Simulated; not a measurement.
AlNi$_{3}$ (Cu3Au type, Pm-3m), DFT-r²SCAN with PAW potentials, all energies at zero smearing, with the estimated change up to a 700 eV cutoff added, with one set of potentials and settings (totals compare only within such a set). Cell of 4 atoms (1 Al, 3 Ni): -18077.989 eV.

```csv
element,reference phase,E (eV/atom)
Al,"Fm-3m, 1 atoms in the cell",-540.4106
Ni,"Fm-3m, 1 atoms in the cell, spin-polarised",-5845.2921
```

Formation energy per atom, worked out: (-18077.989 − 1×(-540.4106) − 3×(-5845.2921))/4 = -0.425 eV/atom (-41 kJ per mol of atoms), at 0 K, without zero-point energy or fitted corrections.

Measured, for comparison: ΔH_f (eV/atom) -0.42 [room temperature; 298 K; as given in Amanda Wang, Ryan Kingsbury, Matthew McDermott et al., Scientific Reports (2021), doi:10.1038/s41598-021-94550-5] against -0.43. The calculation is for a static lattice.

Symmetry was held in the r²SCAN relaxation. The final state is ferromagnetic, the only order run, not a proven ground state. Other orbital occupations within this spin state were not tried. The references are the lowest solids computed at this level, not always the standard phases.

Potentials: the earlier of the program's two PAW sets. The files were generated under PBE; for other functionals the program regenerates the frozen cores, and for LDA and PBEsol the local potential too.
